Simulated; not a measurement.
How the band gap of SnSe (Pnma, No. 62) moves with the method

The reference, 0.91 eV (measured, temperature not stated, not corrected to a static lattice, compiled measured gap; kind and temperature not stated; as tabulated in Kothakonda et al. (2022), arXiv:2208.02841), is not set against levels without spin–orbit coupling, whose effect on this gap isn't isolated by the rows below.

```
level (code)                value (eV)  cell (Å³/atom)
---------------------  ---------------  --------------
LDA                      0.49           26.41
PBE+SOC       0.53 (indirect)           26.41
PBE-D3(BJ)               0.55           26.25
r²SCAN                   0.85           26.41
r²SCAN-D4                1.13           27.97
r²SCAN+rVV10             0.99           27.18
PBE0                     1.55           26.41
G0W0@HSE06               1.62           26.41
G0W0@PBEsol              0.92           26.41
```

Computed values are for a static lattice. Levels without +SOC have no spin–orbit coupling; where heavier elements are present it shifts gaps, mostly down, and can invert bands.  PBE-D3(BJ), r²SCAN-D4, r²SCAN+rVV10: the gap is read on the k mesh or supercell of the run alone and can be too large. PBE-D3(BJ): a distance lies near a switch of the dispersion term, which can move the cell. G0W0@HSE06, G0W0@PBEsol: filled d or f shells below the valence bands can shift G0W0 gaps through exchange with them, which wasn't tested here. G0W0@HSE06: GW on a hybrid start was not checked against another program. G0W0@HSE06: the correction to the complete basis was taken at k points off the band edges. Values are at the measured cell; PBE-D3(BJ) at the level's own equilibrium cell; r²SCAN-D4 at the level's own relaxed cell; r²SCAN+rVV10 at the level's own equilibrium cell. Cutoffs and k meshes differ between the levels: G0W0@HSE06 went only to a 2×4×4 mesh, G0W0@PBEsol to 2×6×6, so the difference between these two can't be put down to the starting orbitals alone. The program's density-functional and Hartree–Fock values are scalar-relativistic unless marked +SOC, with PAW data made under PBE.

The program is a code for electronic structure.
